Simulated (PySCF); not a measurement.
PySCF input file for Al(Cl)3 anion (AlCl3), SMILES [Cl][Al]([Cl])[Cl] (connectivity only; charge and spin as stated), charge -1, multiplicity 2, PBE/def2-TZVPD. Geometry optimised at PBE0-D3(BJ)/def2-SVPD. The multiplicity is an assumed one; other spin states were not compared. The isomer is the one that the SMILES or the coordinates give; other isomers of the formula were not compared.

```python
import numpy as np
from pyscf import gto, scf, dft, lo
from pyscf.data import radii
from pyscf.prop.polarizability import uks as pol

mol = gto.M(
    atom='''
    Al   -0.00000000    0.00000000    0.64180444
    Cl    1.78850908   -1.03259620   -0.16359721
    Cl   -1.78850907   -1.03259620   -0.16359721
    Cl   -0.00000000    2.06519240   -0.16359721
    ''',
    basis='def2-TZVPD',
    charge=-1,
    spin=1,
    max_memory=1600,
    verbose=4,
)
mf = dft.UKS(mol, xc='pbe').density_fit(auxbasis='def2-universal-jkfit')
mf.grids.level = 3
mf.conv_tol = 1e-10
mf.max_cycle = 100
mf.kernel()
fine, coarse = mf.grids, dft.Grids(mol).set(level=1).build(with_non0tab=True)
for _ in range(3):  # follow internal instabilities
    mf.grids = coarse
    mo, _, stable, _ = mf.stability(return_status=True, nroots=4)
    mf.grids = fine
    if stable:
        break
    mf.kernel(mf.make_rdm1(mo, mf.mo_occ))
mf.analyze()

# [left out here: the lines that compute and print the populations, bond orders and multipoles]
```

It prints:

```
PySCF version 2.14.0

[INPUT] verbose = 4
[INPUT] num. atoms = 4
[INPUT] num. electrons = 65
[INPUT] charge = -1
[INPUT] spin (= nelec alpha-beta = 2S) = 1
[INPUT] symmetry False subgroup None
[INPUT] Mole.unit = angstrom
[INPUT] Symbol           X                Y                Z      unit          X                Y                Z       unit  Magmom
[INPUT]  1 Al     0.000000000000   0.000000000000   0.641804440000 AA    0.000000000000   0.000000000000   1.212834617130 Bohr   0.0
[INPUT]  2 Cl     1.788509080000  -1.032596200000  -0.163597210000 AA    3.379792332498  -1.951324015267  -0.309153921643 Bohr   0.0
[INPUT]  3 Cl    -1.788509070000  -1.032596200000  -0.163597210000 AA   -3.379792313601  -1.951324015267  -0.309153921643 Bohr   0.0
[INPUT]  4 Cl     0.000000000000   2.065192400000  -0.163597210000 AA    0.000000000000   3.902648030533  -0.309153921643 Bohr   0.0

nuclear repulsion = 286.536734667184
number of shells = 63
number of NR pGTOs = 285
number of NR cGTOs = 181
basis = def2-TZVPD
ecp = {}


******** <class 'pyscf.df.df_jk.DFUKS'> ********
method = DFUKS
initial guess = minao
damping factor = 0
level_shift factor = 0
DIIS = <class 'pyscf.scf.diis.CDIIS'>
diis_start_cycle = 1
diis_space = 8
diis_damp = 0
SCF conv_tol = 1e-10
SCF conv_tol_grad = None
SCF max_cycles = 100
direct_scf = False
number electrons alpha = 33  beta = 32
XC library pyscf.dft.libxc version 7.1.2
    S. Lehtola, C. Steigemann, M. J. T. Oliveira, and M. A. L. Marques,  SoftwareX 7, 1–5 (2018)
XC functionals = pbe
    J. P. Perdew, K. Burke, and M. Ernzerhof,  Phys. Rev. Lett. 77, 3865 (1996)
    J. P. Perdew, K. Burke, and M. Ernzerhof,  Phys. Rev. Lett. 78, 1396 (1997)
    J. P. Perdew, K. Burke, and M. Ernzerhof,  Phys. Rev. Lett. 77, 3865 (1996)
    J. P. Perdew, K. Burke, and M. Ernzerhof,  Phys. Rev. Lett. 78, 1396 (1997)
radial grids:
    Treutler-Ahlrichs [JCP 102, 346 (1995); DOI:10.1063/1.469408] (M4) radial grids

[...]
spin_pop of  2 Cl 4f-1      0.00000
spin_pop of  2 Cl 4f+0      0.00001
spin_pop of  2 Cl 4f+1      0.00001
spin_pop of  2 Cl 4f+2      0.00001
spin_pop of  2 Cl 4f+3      0.00000
spin_pop of  3 Cl 1s       -0.00000
spin_pop of  3 Cl 2s        0.00000
spin_pop of  3 Cl 3s        0.00214
spin_pop of  3 Cl 4s        0.00099
spin_pop of  3 Cl 5s        0.00151
spin_pop of  3 Cl 6s        0.00087
spin_pop of  3 Cl 2px      -0.00000
spin_pop of  3 Cl 2py       0.00000
spin_pop of  3 Cl 2pz       0.00000
spin_pop of  3 Cl 3px      -0.00148
spin_pop of  3 Cl 3py       0.01746
spin_pop of  3 Cl 3pz       0.03549
spin_pop of  3 Cl 4px      -0.00001
spin_pop of  3 Cl 4py      -0.00003
spin_pop of  3 Cl 4pz       0.00207
spin_pop of  3 Cl 5px       0.00000
spin_pop of  3 Cl 5py       0.00013
spin_pop of  3 Cl 5pz       0.00000
spin_pop of  3 Cl 6px      -0.00001
spin_pop of  3 Cl 6py       0.00012
spin_pop of  3 Cl 6pz       0.00012
spin_pop of  3 Cl 7px      -0.00000
spin_pop of  3 Cl 7py       0.00005
spin_pop of  3 Cl 7pz       0.00004
spin_pop of  3 Cl 3dxy      0.00000
spin_pop of  3 Cl 3dyz     -0.00004
spin_pop of  3 Cl 3dz^2     0.00018
spin_pop of  3 Cl 3dxz      0.00001
spin_pop of  3 Cl 3dx2-y2   -0.00003
spin_pop of  3 Cl 4dxy      0.00001
spin_pop of  3 Cl 4dyz      0.00009
spin_pop of  3 Cl 4dz^2     0.00005
spin_pop of  3 Cl 4dxz     -0.00001
spin_pop of  3 Cl 4dx2-y2   -0.00000
spin_pop of  3 Cl 5dxy      0.00000
spin_pop of  3 Cl 5dyz     -0.00002
spin_pop of  3 Cl 5dz^2     0.00016
spin_pop of  3 Cl 5dxz     -0.00000
spin_pop of  3 Cl 5dx2-y2    0.00004
spin_pop of  3 Cl 4f-3      0.00001
spin_pop of  3 Cl 4f-2      0.00001
spin_pop of  3 Cl 4f-1      0.00001
spin_pop of  3 Cl 4f+0      0.00001
spin_pop of  3 Cl 4f+1     -0.00000
spin_pop of  3 Cl 4f+2      0.00003
spin_pop of  3 Cl 4f+3      0.00000
 ** Mulliken Spin Density (per atom)  **
spin density of  0 Al =      0.82004
spin density of  1 Cl =      0.05999
spin density of  2 Cl =      0.05999
spin density of  3 Cl =      0.05998
 ** Mulliken pop alpha/beta on meta-lowdin orthogonal AOs **
 ** Mulliken pop       alpha | beta **
pop of  0 Al 1s        0.99999 | 0.99998
pop of  0 Al 2s        0.99978 | 0.99967
pop of  0 Al 3s        0.73798 | 0.33061
pop of  0 Al 4s        0.01400 | 0.00344
pop of  0 Al 5s        0.00175 | 0.00008
pop of  0 Al 6s        0.00611 | 0.00007
pop of  0 Al 2px       0.99986 | 0.99987
pop of  0 Al 2py       0.99986 | 0.99987
pop of  0 Al 2pz       0.99988 | 0.99987
pop of  0 Al 3px       0.21461 | 0.20812
pop of  0 Al 3py       0.21461 | 0.20812
pop of  0 Al 3pz       0.49757 | 0.12790
pop of  0 Al 4px       0.00458 | 0.00448
pop of  0 Al 4py       0.00458 | 0.00448
pop of  0 Al 4pz       0.00134 | 0.00115
pop of  0 Al 5px       0.00040 | 0.00036
pop of  0 Al 5py       0.00040 | 0.00036
pop of  0 Al 5pz       0.00041 | 0.00018
pop of  0 Al 6px       0.00011 | 0.00012
pop of  0 Al 6py       0.00011 | 0.00012
pop of  0 Al 6pz       0.00004 | 0.00003
pop of  0 Al 3dxy      0.00405 | 0.00393
pop of  0 Al 3dyz      0.00332 | 0.00336
pop of  0 Al 3dz^2     0.01333 | 0.00333
pop of  0 Al 3dxz      0.00332 | 0.00336
pop of  0 Al 3dx2-y2    0.00405 | 0.00393
pop of  0 Al 4dxy      0.00040 | 0.00040
pop of  0 Al 4dyz      0.00013 | 0.00014
pop of  0 Al 4dz^2     0.00009 | 0.00005
pop of  0 Al 4dxz      0.00013 | 0.00014
pop of  0 Al 4dx2-y2    0.00040 | 0.00040
pop of  0 Al 5dxy      0.00067 | 0.00066
pop of  0 Al 5dyz      0.00029 | 0.00035
pop of  0 Al 5dz^2     0.00128 | 0.00016
pop of  0 Al 5dxz      0.00029 | 0.00035
pop of  0 Al 5dx2-y2    0.00067 | 0.00066
pop of  0 Al 4f-3      0.00054 | 0.00052
pop of  0 Al 4f-2      0.00004 | 0.00007
pop of  0 Al 4f-1      0.00018 | 0.00033
pop of  0 Al 4f+0      0.00041 | 0.00041
pop of  0 Al 4f+1      0.00018 | 0.00033
pop of  0 Al 4f+2      0.00004 | 0.00007
pop of  0 Al 4f+3      0.00046 | 0.00045
pop of  1 Cl 1s        0.99999 | 0.99999
pop of  1 Cl 2s        0.99982 | 0.99982
pop of  1 Cl 3s        0.93322 | 0.93108
pop of  1 Cl 4s        0.00216 | 0.00117
pop of  1 Cl 5s        0.00211 | 0.00060
pop of  1 Cl 6s        0.00112 | 0.00024
pop of  1 Cl 2px       0.99994 | 0.99994
pop of  1 Cl 2py       0.99994 | 0.99994
pop of  1 Cl 2pz       0.99995 | 0.99994
pop of  1 Cl 3px       0.89896 | 0.88623
pop of  1 Cl 3py       0.94289 | 0.93963
pop of  1 Cl 3pz       0.96344 | 0.92795
pop of  1 Cl 4px       0.00067 | 0.00069
pop of  1 Cl 4py       0.00102 | 0.00104
pop of  1 Cl 4pz       0.00286 | 0.00079
pop of  1 Cl 5px       0.00024 | 0.00014
pop of  1 Cl 5py       0.00017 | 0.00013
pop of  1 Cl 5pz       0.00010 | 0.00010
pop of  1 Cl 6px       0.00016 | 0.00008
pop of  1 Cl 6py       0.00012 | 0.00009
pop of  1 Cl 6pz       0.00020 | 0.00008
pop of  1 Cl 7px       0.00008 | 0.00005
pop of  1 Cl 7py       0.00005 | 0.00003
pop of  1 Cl 7pz       0.00005 | 0.00001
pop of  1 Cl 3dxy      0.00147 | 0.00149
pop of  1 Cl 3dyz      0.00048 | 0.00048
pop of  1 Cl 3dz^2     0.00069 | 0.00051
pop of  1 Cl 3dxz      0.00115 | 0.00118
pop of  1 Cl 3dx2-y2    0.00095 | 0.00095
pop of  1 Cl 4dxy      0.00015 | 0.00014
pop of  1 Cl 4dyz      0.00009 | 0.00007
pop of  1 Cl 4dz^2     0.00016 | 0.00011
pop of  1 Cl 4dxz      0.00017 | 0.00010
pop of  1 Cl 4dx2-y2    0.00016 | 0.00016
pop of  1 Cl 5dxy      0.00015 | 0.00012
pop of  1 Cl 5dyz      0.00006 | 0.00006
pop of  1 Cl 5dz^2     0.00025 | 0.00009
pop of  1 Cl 5dxz      0.00010 | 0.00011
pop of  1 Cl 5dx2-y2    0.00017 | 0.00016
pop of  1 Cl 4f-3      0.00012 | 0.00012
pop of  1 Cl 4f-2      0.00011 | 0.00008
pop of  1 Cl 4f-1      0.00002 | 0.00002
pop of  1 Cl 4f+0      0.00006 | 0.00005
pop of  1 Cl 4f+1      0.00005 | 0.00005
pop of  1 Cl 4f+2      0.00005 | 0.00004
pop of  1 Cl 4f+3      0.00006 | 0.00006
pop of  2 Cl 1s        0.99999 | 0.99999
pop of  2 Cl 2s        0.99982 | 0.99982
pop of  2 Cl 3s        0.93322 | 0.93108
pop of  2 Cl 4s        0.00216 | 0.00117
pop of  2 Cl 5s        0.00211 | 0.00060
pop of  2 Cl 6s        0.00112 | 0.00024
pop of  2 Cl 2px       0.99994 | 0.99994
pop of  2 Cl 2py       0.99994 | 0.99994
pop of  2 Cl 2pz       0.99995 | 0.99994
pop of  2 Cl 3px       0.89896 | 0.88623
pop of  2 Cl 3py       0.94289 | 0.93963
pop of  2 Cl 3pz       0.96344 | 0.92795
pop of  2 Cl 4px       0.00067 | 0.00069
pop of  2 Cl 4py       0.00102 | 0.00104
pop of  2 Cl 4pz       0.00286 | 0.00079
pop of  2 Cl 5px       0.00024 | 0.00014
pop of  2 Cl 5py       0.00017 | 0.00013
pop of  2 Cl 5pz       0.00010 | 0.00010
pop of  2 Cl 6px       0.00016 | 0.00008
pop of  2 Cl 6py       0.00012 | 0.00009
pop of  2 Cl 6pz       0.00020 | 0.00008
pop of  2 Cl 7px       0.00008 | 0.00005
pop of  2 Cl 7py       0.00005 | 0.00003
pop of  2 Cl 7pz       0.00005 | 0.00001
pop of  2 Cl 3dxy      0.00147 | 0.00149
pop of  2 Cl 3dyz      0.00048 | 0.00048
pop of  2 Cl 3dz^2     0.00069 | 0.00051
pop of  2 Cl 3dxz      0.00115 | 0.00118
pop of  2 Cl 3dx2-y2    0.00095 | 0.00095
pop of  2 Cl 4dxy      0.00015 | 0.00014
pop of  2 Cl 4dyz      0.00009 | 0.00007
pop of  2 Cl 4dz^2     0.00016 | 0.00011
pop of  2 Cl 4dxz      0.00017 | 0.00010
pop of  2 Cl 4dx2-y2    0.00016 | 0.00016
pop of  2 Cl 5dxy      0.00015 | 0.00012
pop of  2 Cl 5dyz      0.00006 | 0.00006
pop of  2 Cl 5dz^2     0.00025 | 0.00009
pop of  2 Cl 5dxz      0.00010 | 0.00011
pop of  2 Cl 5dx2-y2    0.00017 | 0.00016
pop of  2 Cl 4f-3      0.00012 | 0.00012
pop of  2 Cl 4f-2      0.00011 | 0.00008
pop of  2 Cl 4f-1      0.00002 | 0.00002
pop of  2 Cl 4f+0      0.00006 | 0.00005
pop of  2 Cl 4f+1      0.00005 | 0.00005
pop of  2 Cl 4f+2      0.00005 | 0.00004
pop of  2 Cl 4f+3      0.00006 | 0.00006
pop of  3 Cl 1s        0.99999 | 0.99999
pop of  3 Cl 2s        0.99982 | 0.99982
pop of  3 Cl 3s        0.93322 | 0.93108
pop of  3 Cl 4s        0.00216 | 0.00117
pop of  3 Cl 5s        0.00211 | 0.00060
pop of  3 Cl 6s        0.00112 | 0.00024
pop of  3 Cl 2px       0.99995 | 0.99995
pop of  3 Cl 2py       0.99994 | 0.99994
pop of  3 Cl 2pz       0.99995 | 0.99994
pop of  3 Cl 3px       0.96485 | 0.96633
pop of  3 Cl 3py       0.87699 | 0.85953
pop of  3 Cl 3pz       0.96344 | 0.92795
pop of  3 Cl 4px       0.00120 | 0.00121
pop of  3 Cl 4py       0.00049 | 0.00052
pop of  3 Cl 4pz       0.00286 | 0.00079
pop of  3 Cl 5px       0.00013 | 0.00013
pop of  3 Cl 5py       0.00027 | 0.00014
pop of  3 Cl 5pz       0.00010 | 0.00010
pop of  3 Cl 6px       0.00010 | 0.00010
pop of  3 Cl 6py       0.00018 | 0.00007
pop of  3 Cl 6pz       0.00020 | 0.00008
pop of  3 Cl 7px       0.00003 | 0.00003
pop of  3 Cl 7py       0.00010 | 0.00005
pop of  3 Cl 7pz       0.00005 | 0.00001
pop of  3 Cl 3dxy      0.00069 | 0.00068
pop of  3 Cl 3dyz      0.00148 | 0.00153
pop of  3 Cl 3dz^2     0.00069 | 0.00051
pop of  3 Cl 3dxz      0.00014 | 0.00013
pop of  3 Cl 3dx2-y2    0.00174 | 0.00176
pop of  3 Cl 4dxy      0.00017 | 0.00016
pop of  3 Cl 4dyz      0.00021 | 0.00012
pop of  3 Cl 4dz^2     0.00016 | 0.00011
pop of  3 Cl 4dxz      0.00004 | 0.00005
pop of  3 Cl 4dx2-y2    0.00014 | 0.00014
pop of  3 Cl 5dxy      0.00018 | 0.00018
pop of  3 Cl 5dyz      0.00012 | 0.00014
pop of  3 Cl 5dz^2     0.00025 | 0.00009
pop of  3 Cl 5dxz      0.00003 | 0.00004
pop of  3 Cl 5dx2-y2    0.00014 | 0.00010
pop of  3 Cl 4f-3      0.00012 | 0.00012
pop of  3 Cl 4f-2      0.00003 | 0.00002
pop of  3 Cl 4f-1      0.00007 | 0.00006
pop of  3 Cl 4f+0      0.00006 | 0.00005
pop of  3 Cl 4f+1      0.00000 | 0.00000
pop of  3 Cl 4f+2      0.00014 | 0.00010
pop of  3 Cl 4f+3      0.00006 | 0.00006
In total            33.00000 | 32.00000
 [note: PySCF takes these on meta-Lowdin orbitals]
 ** Mulliken atomic charges   ( Nelec_alpha | Nelec_beta ) **
charge of  0Al =      0.35542  (     6.73231      5.91227 )
charge of  1Cl =     -0.45181  (     8.75590      8.69591 )
charge of  2Cl =     -0.45181  (     8.75590      8.69591 )
charge of  3Cl =     -0.45181  (     8.75590      8.69591 )

WARN: System has nonzero charge -1; the dipole moment is origin-dependent.
Location of origin: [0. 0. 0.]

Dipole moment(X, Y, Z, Debye): -0.00000, -0.00002, -0.16356
Mulliken charges [ 0.0176 -0.3392 -0.3392 -0.3392] spin [0.8868 0.0377 0.0377 0.0377]
lowdin charges [-0.8734 -0.0422 -0.0422 -0.0422] spin [0.6447 0.1184 0.1184 0.1184]
meta_lowdin charges [ 0.3554 -0.4518 -0.4518 -0.4518] spin [0.82 0.06 0.06 0.06]
bond order Al1-Cl2: Mayer 0.936, Wiberg (Lowdin) 1.923
bond order Al1-Cl3: Mayer 0.936, Wiberg (Lowdin) 1.923
bond order Cl2-Cl3: Mayer 0.024, Wiberg (Lowdin) 0.258
bond order Al1-Cl4: Mayer 0.936, Wiberg (Lowdin) 1.923
bond order Cl2-Cl4: Mayer 0.024, Wiberg (Lowdin) 0.258
bond order Cl3-Cl4: Mayer 0.024, Wiberg (Lowdin) 0.258
dipole / D [-0.     -0.     -0.1636] traceless quadrupole (Buckingham) / D A [[-4.4469  0.      0.    ]
 [ 0.     -4.447   0.    ]
 [ 0.      0.      8.8939]]
ESP charges [-0.0792 -0.3086 -0.3086 -0.3035]
Isotropic polarizability 105.74185203
Polarizability anisotropy 10.6203240627
```

The run converged.
